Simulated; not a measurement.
# MgH₂+ (doublet): PBE, BLYP, r2SCAN, B97M-V, PBE0, B3LYP, wB97M-V, B2PLYP over vertical gaps between states, def2-QZVPP

How well do these functionals follow the top wave-function level for MgH₂+ (doublet) over vertical gaps between states?

Method: def2-QZVPP, all electrons in the functionals, frozen cores in the correlation of double hybrids and RPA; program: unnamed code, Gaussian basis.

The runs, in order: PBE, BLYP, r2SCAN, B97M-V, PBE0, B3LYP, wB97M-V, B2PLYP, at charge 1, doublet; charge 1, quartet.

## Step 1: The system

The geometry is a PBE0/def2-TZVP stationary point (not a proven minimum).

3 atoms, charge 1, spin multiplicity 2.

Atoms are counted from 1 here; the program's logs count them from 0.

Bond lengths: Mg1–H2 1.795 Å, Mg1–H3 1.795 Å. Angles: H2–Mg1–H3 180.0°.

No dispersion term is added; B97M-V, wB97M-V hold VV10 nonlocal correlation. B3LYP takes the VWN-RPA correlation.

The geometry shown and the zero of energy belong to the point charge 1, doublet. The yardstick, UCCSD(T), and other wave-function levels (R restricted, U unrestricted, valence and pair active spaces) come from earlier runs.

## Step 2: PBE, charge 1, doublet

The input, in.yaml:

```yaml
crystal:
  periodic: [false, false, false]
  atoms:
    - {symbol: Mg, position_ang: [0.000000, 0.000000, 0.000000]}
    - {symbol: H, position_ang: [0.000000, 0.000000, -1.795100]}
    - {symbol: H, position_ang: [0.000000, 0.000000, 1.795100]}
basis:
  gaussian: {orbitals: "def2-QZVPP.json"}
total_charge: 1
magnetization: {spin_polarized: true, initial_magnetization: 1}
hamiltonian: {xc: {name: PBE}}
output: {orbitals: {seedname: orbitals}}
```

Command:

```sh
dft run in.yaml --threads 1 --pin off --events-out ev --progress --plain --max-ram 2393MiB
```

The program printed:

```text
Functional definition: PBE
  name "PBE"
  cite "Perdew, Burke & Ernzerhof, Phys. Rev. Lett. 77, 3865 (1996) doi:10.1103/PhysRevLett.77.3865"
  parent pbe
  parameter kappa = 0.804
  parameter beta = 0.06672455060314922
  exchange = pbe_x(kappa = kappa, mu = beta*pi^2/3)
  correlation = pbe_c(beta = beta)
504 factors; their error is unknown
mean field evaluation 1: about -5462.4167 eV, gradient 8.7e0 eV
mean field evaluation 2: about -5462.8847 eV, gradient 6.0e0 eV
mean field evaluation 4: about -5463.1945 eV, gradient 1.3e-1 eV
mean field evaluation 8: about -5463.1905 eV, gradient 5.8e-3 eV
mean field evaluation 16: about -5463.1905 eV, gradient 3.6e-5 eV
mean field -5463.19049895 eV, -200.7685477527 hartree, gradient 3.6e-5 eV, S^2 0.770536; 0 other end points of the search recorded, 0 dependent functions left out
reference -5463.19053705 eV, -200.7685491529 hartree; 7, 6 occupied and 116, 117 virtual orbitals, 504 factors
Total energy: -5463.19053705 eV, -200.7685491529 hartree
```

Wall time 1.5 s (1 thread of AMD EPYC 7B13, shared host).

From the report: ⟨S²⟩ of the determinant 0.771 (pure doublet: 0.75).

## Step 3: PBE, charge 1, quartet

Changes to in.yaml since step 2:

```diff
@@ -9,3 +9,3 @@
 total_charge: 1
-magnetization: {spin_polarized: true, initial_magnetization: 1}
+magnetization: {spin_polarized: true, initial_magnetization: 3}
 hamiltonian: {xc: {name: PBE}}
```

The command is unchanged.

The program printed:

```text
Functional definition: PBE
  name "PBE"
  cite "Perdew, Burke & Ernzerhof, Phys. Rev. Lett. 77, 3865 (1996) doi:10.1103/PhysRevLett.77.3865"
  parent pbe
  parameter kappa = 0.804
  parameter beta = 0.06672455060314922
  exchange = pbe_x(kappa = kappa, mu = beta*pi^2/3)
  correlation = pbe_c(beta = beta)
504 factors; their error is unknown
mean field evaluation 1: about -5458.2513 eV, gradient 3.4e0 eV
mean field evaluation 2: about -5458.3280 eV, gradient 1.4e0 eV
mean field evaluation 4: about -5458.3327 eV, gradient 1.8e-2 eV
mean field evaluation 8: about -5458.3283 eV, gradient 2.4e-4 eV
mean field evaluation 16: about -5457.3200 eV, gradient 2.7e-5 eV
mean field evaluation 32: about -5458.3283 eV, gradient 1.7e-5 eV
mean field -5458.32829000 eV, -200.5898648696 hartree, gradient 1.7e-5 eV, S^2 3.750032; 4 other end points of the search recorded, 0 dependent functions left out
reference -5458.32834091 eV, -200.5898667406 hartree; 8, 5 occupied and 115, 118 virtual orbitals, 504 factors
Total energy: -5458.32834091 eV, -200.5898667406 hartree
```

Run time: 4.7 s. Hardware: 1 thread of AMD EPYC 7B13, shared host.

From the report: ⟨S²⟩ of the determinant 3.750 (pure quartet: 3.75).

From charge 1, doublet: +4.862 eV.

## Step 4: BLYP, charge 1, doublet

Changes to in.yaml since step 3:

```diff
@@ -9,4 +9,3 @@
 total_charge: 1
-magnetization: {spin_polarized: true, initial_magnetization: 3}
-hamiltonian: {xc: {name: PBE}}
-output: {orbitals: {seedname: orbitals}}
+magnetization: {spin_polarized: true, initial_magnetization: 1}
+hamiltonian: {xc: {name: BLYP}}
```

The command is unchanged.

The program printed:

```text
Functional definition: BLYP
  name "BLYP"
  cite "Becke, Phys. Rev. A 38, 3098 (1988) doi:10.1103/PhysRevA.38.3098"
  cite "Lee, Yang & Parr, Phys. Rev. B 37, 785 (1988) doi:10.1103/PhysRevB.37.785"
  parameter beta = 0.0042
  parameter a = 0.04918
  parameter b = 0.132
  parameter c = 0.2533
  parameter d = 0.349
  exchange = b88_x(beta = beta)
  correlation = lyp_c(a = a, b = b, c = c, d = d)
504 factors; their error is unknown
mean field evaluation 1: about -5466.0616 eV, gradient 9.5e0 eV
mean field evaluation 2: about -5466.5580 eV, gradient 6.9e0 eV
mean field evaluation 4: about -5466.9690 eV, gradient 1.3e-1 eV
mean field evaluation 8: about -5466.9648 eV, gradient 5.7e-3 eV
mean field evaluation 16: about -5466.9648 eV, gradient 2.4e-5 eV
mean field -5466.96480420 eV, -200.9072509126 hartree, gradient 2.4e-5 eV, S^2 0.772358; 0 other end points of the search recorded, 0 dependent functions left out
reference -5466.96508026 eV, -200.9072610575 hartree; 7, 6 occupied and 116, 117 virtual orbitals, 504 factors
Total energy: -5466.96508026 eV, -200.9072610575 hartree
```

Wall time 1.8 s (1 thread of AMD EPYC 7B13, shared host).

From the report: ⟨S²⟩ of the determinant 0.772 (pure doublet: 0.75).

## Step 5: BLYP, charge 1, quartet

Changes to in.yaml since step 4:

```diff
@@ -9,3 +9,3 @@
 total_charge: 1
-magnetization: {spin_polarized: true, initial_magnetization: 1}
+magnetization: {spin_polarized: true, initial_magnetization: 3}
 hamiltonian: {xc: {name: BLYP}}
```

Launched as before.

The program printed:

```text
Functional definition: BLYP
  name "BLYP"
  cite "Becke, Phys. Rev. A 38, 3098 (1988) doi:10.1103/PhysRevA.38.3098"
  cite "Lee, Yang & Parr, Phys. Rev. B 37, 785 (1988) doi:10.1103/PhysRevB.37.785"
  parameter beta = 0.0042
  parameter a = 0.04918
  parameter b = 0.132
  parameter c = 0.2533
  parameter d = 0.349
  exchange = b88_x(beta = beta)
  correlation = lyp_c(a = a, b = b, c = c, d = d)
504 factors; their error is unknown
mean field evaluation 1: about -5461.6710 eV, gradient 3.7e0 eV
mean field evaluation 2: about -5461.7623 eV, gradient 1.5e0 eV
mean field evaluation 4: about -5461.7679 eV, gradient 1.9e-2 eV
mean field evaluation 8: about -5461.7635 eV, gradient 2.8e-4 eV
mean field -5461.76352497 eV, -200.7161074265 hartree, gradient 2.4e-5 eV, S^2 3.750013; 0 other end points of the search recorded, 0 dependent functions left out
reference -5461.76386785 eV, -200.7161200270 hartree; 8, 5 occupied and 115, 118 virtual orbitals, 504 factors
Total energy: -5461.76386785 eV, -200.7161200270 hartree
```

Run time: 1.6 s. Hardware: 1 thread of AMD EPYC 7B13, shared host.

From the report: ⟨S²⟩ of the determinant 3.750 (pure quartet: 3.75).

From charge 1, doublet: +5.201 eV.

## Step 6: r2SCAN, charge 1, doublet

Changes to in.yaml since step 5:

```diff
@@ -9,3 +9,3 @@
 total_charge: 1
-magnetization: {spin_polarized: true, initial_magnetization: 3}
-hamiltonian: {xc: {name: BLYP}}
+magnetization: {spin_polarized: true, initial_magnetization: 1}
+hamiltonian: {xc: {name: r2SCAN}}
```

The command is unchanged.

The program printed:

```text
Functional definition: r2SCAN
  name "r2SCAN"
  cite "Furness, Kaplan, Ning, Perdew & Sun, J. Phys. Chem. Lett. 11, 8208 (2020) doi:10.1021/acs.jpclett.0c02405"
  cite "Furness, Kaplan, Ning, Perdew & Sun, J. Phys. Chem. Lett. 11, 9248 (2020) doi:10.1021/acs.jpclett.0c03077"
  parent r2scan
  parameter k0 = 0.174
  parameter k1 = 0.065
  parameter a1 = 4.9479
  exchange = r2scan_x(k0 = k0, k1 = k1, a1 = a1)
  correlation = r2scan_c
504 factors; their error is unknown
mean field evaluation 1: about -5465.3815 eV, gradient 6.7e0 eV
mean field evaluation 2: about -5465.8109 eV, gradient 3.4e0 eV
mean field evaluation 4: about -5465.9089 eV, gradient 2.9e-1 eV
mean field evaluation 8: about -5465.9073 eV, gradient 6.7e-3 eV
mean field evaluation 16: about -5464.5977 eV, gradient 2.4e0 eV
mean field -5465.90728971 eV, -200.8683879718 hartree, gradient 2.2e-5 eV, S^2 0.802192; 0 other end points of the search recorded, 0 dependent functions left out
reference -5465.90730522 eV, -200.8683885419 hartree; 7, 6 occupied and 116, 117 virtual orbitals, 504 factors
Total energy: -5465.90730522 eV, -200.8683885419 hartree
```

Run time: 2.6 s. Hardware: 1 thread of AMD EPYC 7B13, shared host.

From the report: ⟨S²⟩ of the determinant 0.802 (pure doublet: 0.75).

## Step 7: r2SCAN, charge 1, quartet

Changes to in.yaml since step 6:

```diff
@@ -9,3 +9,3 @@
 total_charge: 1
-magnetization: {spin_polarized: true, initial_magnetization: 1}
+magnetization: {spin_polarized: true, initial_magnetization: 3}
 hamiltonian: {xc: {name: r2SCAN}}
```

The command is unchanged.

The program printed:

```text
Functional definition: r2SCAN
  name "r2SCAN"
  cite "Furness, Kaplan, Ning, Perdew & Sun, J. Phys. Chem. Lett. 11, 8208 (2020) doi:10.1021/acs.jpclett.0c02405"
  cite "Furness, Kaplan, Ning, Perdew & Sun, J. Phys. Chem. Lett. 11, 9248 (2020) doi:10.1021/acs.jpclett.0c03077"
  parent r2scan
  parameter k0 = 0.174
  parameter k1 = 0.065
  parameter a1 = 4.9479
  exchange = r2scan_x(k0 = k0, k1 = k1, a1 = a1)
  correlation = r2scan_c
504 factors; their error is unknown
mean field evaluation 1: about -5461.0627 eV, gradient 2.2e0 eV
mean field evaluation 2: about -5461.1069 eV, gradient 5.0e-1 eV
mean field evaluation 4: about -5461.1083 eV, gradient 2.8e-2 eV
mean field evaluation 8: about -5461.1044 eV, gradient 5.4e-4 eV
mean field evaluation 16: about -5460.1555 eV, gradient 3.5e-5 eV
mean field evaluation 32: about -5460.9631 eV, gradient 2.6e0 eV
mean field -5461.10436340 eV, -200.6918836856 hartree, gradient 3.5e-5 eV, S^2 3.750102; 5 other end points of the search recorded, 0 dependent functions left out
reference -5461.10438203 eV, -200.6918843701 hartree; 8, 5 occupied and 115, 118 virtual orbitals, 504 factors
Total energy: -5461.10438203 eV, -200.6918843701 hartree
```

Wall time 4.9 s (1 thread of AMD EPYC 7B13, shared host).

From the report: ⟨S²⟩ of the determinant 3.750 (pure quartet: 3.75).

From charge 1, doublet: +4.803 eV.

## Step 8: B97M-V, charge 1, doublet

Changes to in.yaml since step 7:

```diff
@@ -9,3 +9,3 @@
 total_charge: 1
-magnetization: {spin_polarized: true, initial_magnetization: 3}
-hamiltonian: {xc: {name: r2SCAN}}
+magnetization: {spin_polarized: true, initial_magnetization: 1}
+hamiltonian: {xc: {name: B97M-V}}
```

Same command.

The program printed, shortened:

```text
Functional definition: B97M-V
  name "B97M-V"
  cite "Mardirossian & Head-Gordon, J. Chem. Phys. 142, 074111 (2015) doi:10.1063/1.4907719"
  cite "Becke, J. Chem. Phys. 107, 8554 (1997) doi:10.1063/1.475007"
  cite "Vydrov & Van Voorhis, J. Chem. Phys. 133, 244103 (2010) doi:10.1063/1.3521275"
  # Of w^i u^j: cxij and so on, Table III.
[...]
  gx(w, u) = cx00 + cx01*u + cx02*u^2 + (cx10 + cx11*u)*w
  gss(w, u) = css00 + css02*u^2 + css10*w + (css32*w^3 + css42*w^4)*u^2
  gos(w, u) = cos00 + cos01*u + cos03*u^3 + cos10*w + cos32*w^3*u^2
[...]
      + integral(e_c_pw_mod_opposite_spin*gos(b97_w_opposite, b97_u_opposite)) + vv10(b, c)
504 factors; their error is unknown
[...]
mean field -5465.55556775 eV, -200.8554624282 hartree, gradient 1.8e-5 eV, S^2 0.769295; 0 other end points of the search recorded, 0 dependent functions left out
reference -5465.55562423 eV, -200.8554645039 hartree; 7, 6 occupied and 116, 117 virtual orbitals, 504 factors
Total energy: -5465.55562423 eV, -200.8554645039 hartree
```

Wall time 3.9 s (1 thread of AMD EPYC 7B13, shared host).

From the report: ⟨S²⟩ of the determinant 0.769 (pure doublet: 0.75).

## Step 9: B97M-V, charge 1, quartet

Changes to in.yaml since step 8:

```diff
@@ -9,3 +9,3 @@
 total_charge: 1
-magnetization: {spin_polarized: true, initial_magnetization: 1}
+magnetization: {spin_polarized: true, initial_magnetization: 3}
 hamiltonian: {xc: {name: B97M-V}}
```

Launched as before.

The program printed, shortened:

```text
Functional definition: B97M-V
  name "B97M-V"
  cite "Mardirossian & Head-Gordon, J. Chem. Phys. 142, 074111 (2015) doi:10.1063/1.4907719"
  cite "Becke, J. Chem. Phys. 107, 8554 (1997) doi:10.1063/1.475007"
  cite "Vydrov & Van Voorhis, J. Chem. Phys. 133, 244103 (2010) doi:10.1063/1.3521275"
  # Of w^i u^j: cxij and so on, Table III.
[...]
  gx(w, u) = cx00 + cx01*u + cx02*u^2 + (cx10 + cx11*u)*w
  gss(w, u) = css00 + css02*u^2 + css10*w + (css32*w^3 + css42*w^4)*u^2
  gos(w, u) = cos00 + cos01*u + cos03*u^3 + cos10*w + cos32*w^3*u^2
[...]
      + integral(e_c_pw_mod_opposite_spin*gos(b97_w_opposite, b97_u_opposite)) + vv10(b, c)
504 factors; their error is unknown
[...]
mean field -5460.43482693 eV, -200.6672786740 hartree, gradient 5.2e-5 eV, S^2 3.750242; 0 other end points of the search recorded, 0 dependent functions left out
reference -5460.43489919 eV, -200.6672813294 hartree; 8, 5 occupied and 115, 118 virtual orbitals, 504 factors
Total energy: -5460.43489919 eV, -200.6672813294 hartree
```

Wall time 3.9 s (1 thread of AMD EPYC 7B13, shared host); peak memory 0.25 GiB.

From the report: ⟨S²⟩ of the determinant 3.750 (pure quartet: 3.75).

From charge 1, doublet: +5.121 eV.

## Step 10: PBE0, charge 1, doublet

Changes to in.yaml since step 9:

```diff
@@ -9,3 +9,4 @@
 total_charge: 1
-magnetization: {spin_polarized: true, initial_magnetization: 3}
-hamiltonian: {xc: {name: B97M-V}}
+magnetization: {spin_polarized: true, initial_magnetization: 1}
+hamiltonian: {xc: {name: PBE0}}
+output: {orbitals: {seedname: orbitals}}
```

Launched as before.

The program printed:

```text
Functional definition: PBE0
  name "PBE0"
  cite "Adamo & Barone, J. Chem. Phys. 110, 6158 (1999) doi:10.1063/1.478522"
  cite "Perdew, Burke & Ernzerhof, Phys. Rev. Lett. 77, 3865 (1996) doi:10.1103/PhysRevLett.77.3865"
  parent pbe
  parameter a = 0.25
  parameter kappa = 0.804
  parameter beta = 0.06672455060314922
  exchange = (1 - a)*pbe_x(kappa = kappa, mu = beta*pi^2/3) + a*exact_x
  correlation = pbe_c(beta = beta)
504 factors; their error is unknown
mean field evaluation 1: about -5463.1868 eV, gradient 5.5e0 eV
mean field evaluation 2: about -5463.4988 eV, gradient 2.2e0 eV
mean field evaluation 4: about -5463.5405 eV, gradient 2.3e-1 eV
mean field evaluation 8: about -5463.5868 eV, gradient 6.5e-4 eV
mean field -5463.58684200 eV, -200.7831130915 hartree, gradient 2.9e-6 eV, S^2 0.796833; 0 other end points of the search recorded, 0 dependent functions left out
reference -5463.58687075 eV, -200.7831141480 hartree; 7, 6 occupied and 116, 117 virtual orbitals, 504 factors
Total energy: -5463.58687075 eV, -200.7831141480 hartree
```

Run time: 1.7 s. Hardware: 1 thread of AMD EPYC 7B13, shared host.

From the report: ⟨S²⟩ of the determinant 0.797 (pure doublet: 0.75).

## Step 11: PBE0, charge 1, quartet

Changes to in.yaml since step 10:

```diff
@@ -9,3 +9,3 @@
 total_charge: 1
-magnetization: {spin_polarized: true, initial_magnetization: 1}
+magnetization: {spin_polarized: true, initial_magnetization: 3}
 hamiltonian: {xc: {name: PBE0}}
```

Launched as before.

The program printed:

```text
Functional definition: PBE0
  name "PBE0"
  cite "Adamo & Barone, J. Chem. Phys. 110, 6158 (1999) doi:10.1063/1.478522"
  cite "Perdew, Burke & Ernzerhof, Phys. Rev. Lett. 77, 3865 (1996) doi:10.1103/PhysRevLett.77.3865"
  parent pbe
  parameter a = 0.25
  parameter kappa = 0.804
  parameter beta = 0.06672455060314922
  exchange = (1 - a)*pbe_x(kappa = kappa, mu = beta*pi^2/3) + a*exact_x
  correlation = pbe_c(beta = beta)
504 factors; their error is unknown
mean field evaluation 1: about -5458.8272 eV, gradient 2.2e0 eV
mean field evaluation 2: about -5458.8725 eV, gradient 6.7e-1 eV
mean field evaluation 4: about -5458.8740 eV, gradient 1.3e-2 eV
mean field evaluation 8: about -5458.9184 eV, gradient 5.3e-4 eV
mean field -5458.91844471 eV, -200.6115526554 hartree, gradient 3.0e-6 eV, S^2 3.750032; 1 other end points of the search recorded, 0 dependent functions left out
reference -5458.91848225 eV, -200.6115540350 hartree; 8, 5 occupied and 115, 118 virtual orbitals, 504 factors
Total energy: -5458.91848225 eV, -200.6115540350 hartree
```

Wall time 1.7 s (1 thread of AMD EPYC 7B13, shared host).

From the report: ⟨S²⟩ of the determinant 3.750 (pure quartet: 3.75).

From charge 1, doublet: +4.668 eV.

## Step 12: B3LYP, charge 1, doublet

Changes to in.yaml since step 11:

```diff
@@ -9,4 +9,3 @@
 total_charge: 1
-magnetization: {spin_polarized: true, initial_magnetization: 3}
-hamiltonian: {xc: {name: PBE0}}
-output: {orbitals: {seedname: orbitals}}
+magnetization: {spin_polarized: true, initial_magnetization: 1}
+hamiltonian: {xc: {name: B3LYP}}
```

Same command.

The program printed:

```text
Functional definition: B3LYP
  name "B3LYP"
  cite "Stephens, Devlin, Chabalowski & Frisch, J. Phys. Chem. 98, 11623 (1994) doi:10.1021/j100096a001"
  cite "Becke, Phys. Rev. A 38, 3098 (1988) doi:10.1103/PhysRevA.38.3098"
  cite "Lee, Yang & Parr, Phys. Rev. B 37, 785 (1988) doi:10.1103/PhysRevB.37.785"
  cite "Vosko, Wilk & Nusair, Can. J. Phys. 58, 1200 (1980) doi:10.1139/p80-159"
  parameter a0 = 0.2
  parameter ax = 0.72
  parameter ac = 0.81
  exchange = (1 - a0 - ax)*slater_x + ax*b88_x + a0*exact_x
  correlation = (1 - ac)*vwn_rpa_c + ac*lyp_c
504 factors; their error is unknown
mean field evaluation 1: about -5466.8528 eV, gradient 6.6e0 eV
mean field evaluation 2: about -5467.2417 eV, gradient 3.1e0 eV
mean field evaluation 4: about -5467.3114 eV, gradient 1.7e-1 eV
mean field evaluation 8: about -5467.3469 eV, gradient 4.1e-3 eV
mean field -5467.34685285 eV, -200.9212909414 hartree, gradient 1.3e-6 eV, S^2 0.789556; 0 other end points of the search recorded, 0 dependent functions left out
reference -5467.34705910 eV, -200.9212985208 hartree; 7, 6 occupied and 116, 117 virtual orbitals, 504 factors
Total energy: -5467.34705910 eV, -200.9212985208 hartree
```

Run time: 1.8 s. Hardware: 1 thread of AMD EPYC 7B13, shared host.

From the report: ⟨S²⟩ of the determinant 0.790 (pure doublet: 0.75).

## Step 13: B3LYP, charge 1, quartet

Changes to in.yaml since step 12:

```diff
@@ -9,3 +9,3 @@
 total_charge: 1
-magnetization: {spin_polarized: true, initial_magnetization: 1}
+magnetization: {spin_polarized: true, initial_magnetization: 3}
 hamiltonian: {xc: {name: B3LYP}}
```

Same command.

The program printed:

```text
Functional definition: B3LYP
  name "B3LYP"
  cite "Stephens, Devlin, Chabalowski & Frisch, J. Phys. Chem. 98, 11623 (1994) doi:10.1021/j100096a001"
  cite "Becke, Phys. Rev. A 38, 3098 (1988) doi:10.1103/PhysRevA.38.3098"
  cite "Lee, Yang & Parr, Phys. Rev. B 37, 785 (1988) doi:10.1103/PhysRevB.37.785"
  cite "Vosko, Wilk & Nusair, Can. J. Phys. 58, 1200 (1980) doi:10.1139/p80-159"
  parameter a0 = 0.2
  parameter ax = 0.72
  parameter ac = 0.81
  exchange = (1 - a0 - ax)*slater_x + ax*b88_x + a0*exact_x
  correlation = (1 - ac)*vwn_rpa_c + ac*lyp_c
504 factors; their error is unknown
mean field evaluation 1: about -5462.2128 eV, gradient 2.5e0 eV
mean field evaluation 2: about -5462.2575 eV, gradient 8.4e-1 eV
mean field evaluation 4: about -5462.2592 eV, gradient 1.2e-2 eV
mean field evaluation 8: about -5462.2939 eV, gradient 2.9e-4 eV
mean field -5462.29394083 eV, -200.7355998498 hartree, gradient 2.7e-5 eV, S^2 3.750016; 0 other end points of the search recorded, 0 dependent functions left out
reference -5462.29419413 eV, -200.7356091582 hartree; 8, 5 occupied and 115, 118 virtual orbitals, 504 factors
Total energy: -5462.29419413 eV, -200.7356091582 hartree
```

Run time: 1.7 s. Hardware: 1 thread of AMD EPYC 7B13, shared host.

From the report: ⟨S²⟩ of the determinant 3.750 (pure quartet: 3.75).

From charge 1, doublet: +5.053 eV.

## Step 14: wB97M-V, charge 1, doublet

Changes to in.yaml since step 13:

```diff
@@ -9,3 +9,4 @@
 total_charge: 1
-magnetization: {spin_polarized: true, initial_magnetization: 3}
-hamiltonian: {xc: {name: B3LYP}}
+magnetization: {spin_polarized: true, initial_magnetization: 1}
+hamiltonian: {xc: {name: wB97M-V}}
+output: {orbitals: {seedname: orbitals}}
```

The command is unchanged.

The program printed, shortened:

```text
Functional definition: wB97M-V
  name "wB97M-V"
  cite "Mardirossian & Head-Gordon, J. Chem. Phys. 144, 214110 (2016) doi:10.1063/1.4952647"
  cite "Becke, J. Chem. Phys. 107, 8554 (1997) doi:10.1063/1.475007"
  cite "Vydrov & Van Voorhis, J. Chem. Phys. 133, 244103 (2010) doi:10.1063/1.3521275"
  # Of w^i u^j: cxij and so on, Table III.
[...]
  gx(w, u) = 1 - cx + cx01*u + cx10*w
  gss(w, u) = css00 + css04*u^4 + css10*w + css20*w^2 + css43*w^4*u^3
  gos(w, u) = cos00 + cos10*w + (cos20 + cos21*u)*w^2 + (cos60 + cos61*u)*w^6
[...]
      + integral(e_c_pw_mod_opposite_spin*gos(b97_w_opposite, b97_u_opposite)) + vv10(b, c)
504 factors; their error is unknown
149 factors; integrals over basis functions are off by at most 8.5e-5 eV
[...]
mean field -5465.75644756 eV, -200.8628446250 hartree, gradient 1.9e-5 eV, S^2 0.796964; 0 other end points of the search recorded, 0 dependent functions left out
reference -5465.75649514 eV, -200.8628463735 hartree; 7, 6 occupied and 116, 117 virtual orbitals, 504 factors
Total energy: -5465.75649514 eV, -200.8628463735 hartree
```

Run time: 4.4 s. Hardware: 1 thread of AMD EPYC 7B13, shared host; peak memory 0.26 GiB.

From the report: ⟨S²⟩ of the determinant 0.797 (pure doublet: 0.75).

(Part 1 of 2 ends here.)
